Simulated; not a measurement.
Point defect: C interstitial in Si

All numbers below come from an electronic-structure code, DFT PBE, scalar-relativistic, plane waves, PAW. (420 eV cutoff, 2×2×2 k-mesh, shifted by half a step, Gaussian smearing of 0.01 eV, collinear spin in charge +1 alone)

Host crystal, relaxed:

```xyz
2
Lattice="0.0000 2.7350 2.7350 2.7350 0.0000 2.7350 2.7350 2.7350 0.0000" Properties=species:S:1:pos:R:3 pbc="T T T"
Si    4.1026    4.1026    4.1026
Si    2.7350    2.7350    2.7350
```

Supercell of 32 atoms, rows in host cell vectors: -1 -1 3; 3 -1 -1; -1 3 -1. Atoms relax at the host's cell from a start displaced at random by 0.06 Å near the defect, so other minima may exist. The cell is small, so energies carry finite-size errors of tenths of an eV. The host's Kohn–Sham gap is 0.61 eV. Atoms are taken from and returned to the elements' standard states. Charged cells are corrected for image charges with the computed static dielectric tensor (mean 13.0) and aligned with the host's potential at far atoms (alignment terms reach 0.09 eV; the program doubts the alignment in some charges, where it is up to 0.09 eV). No band-filling term is added, and the Fermi level counts from the host's valence band top.

Defect: C interstitial set at (0.000, 0.000, 0.000) of the host cell. In charges +1, 0 some atom moved by up to 1.7 Å, so the relaxed defect can differ in kind from the start. Before relaxation its nearest neighbours are 4 Si at 2.37 Å, 6 Si at 2.73 Å.

| charge | E_f at the valence band top (eV) | over the neutral state (eV) | moment (μB) | largest move (Å) | atoms near the site |
| --- | --- | --- | --- | --- | --- |
| +1 | 3.48 | 0.02 | 0.50 | 1.72 | 1 Si at 1.77 Å, 2 Si at 1.85 Å |
| 0 | 3.46 | 0.00 | 0.00 | 1.66 | 1 Si at 1.75 Å, 2 Si at 1.82 Å |

Among the charges computed the stable one is 0 at the valence band top and stays so across the gap. In charge +1 the extra carrier would gain by moving to a band edge of the host, so it isn't bound in the gap. In charge +1 the cell has partly filled bands: a level of the defect may be part filled, the carrier may sit in the host's bands, or levels may cross between the k points, so transitions that involve it are doubtful. Without the alignment that the program doubts, the level (+1/0) would lie at 0.07 eV, inside the gap, so these runs don't decide whether the defect changes charge there. Other sites of the defect weren't tried. Fractional moments come from partly filled bands of the small cell.

Cost: 3 runs of about 20 core-minutes in all, on Intel Xeon Platinum 8259CL (Skylake/Cascade Lake) (shared hosts).